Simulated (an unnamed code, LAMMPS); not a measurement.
## How well does each level of theory give the surface energy (computed: mean of the (100), (110) and (111) faces) of fcc Cu?

Reference value: 1.83 J/m² (measured, 0 K, liquid surface tension extrapolated to 0 K by a phenomenological method; average over faces, our sources range from 1.77 to 1.83; as tabulated in Patra et al. (2017), arXiv:1702.08515).

**Question.** Put these levels in order of the surface energy (computed: mean of the (100), (110) and (111) faces) that they give for fcc Cu, smallest first: EAM Cu_zhou.eam.alloy (LAMMPS), Lennard-Jones jacobson2022 (LAMMPS), PBE (unnamed code), PBEsol (unnamed code).

**Answer.** PBE (1.46 J/m²), EAM Cu_zhou.eam.alloy (1.53 J/m²), PBEsol (1.81 J/m²), Lennard-Jones jacobson2022 (3.73 J/m²)

Differences against the reference: EAM Cu_zhou.eam.alloy -16.4 %, Lennard-Jones jacobson2022 +104 %, PBE -20 %, PBEsol -1.1 %.

Computed faces are unreconstructed. Each level is taken at its own relaxed cell. The unnamed code's density-functional and Hartree–Fock values are scalar-relativistic unless marked +SOC, with PAW data made under PBE.

Empirical potentials (EAM Cu_zhou.eam.alloy, Lennard-Jones jacobson2022) are fitted to chosen data: where that held the value shown, agreement is built in, and what lay outside the fit can be far off.

Differences are worked out from the printed values.
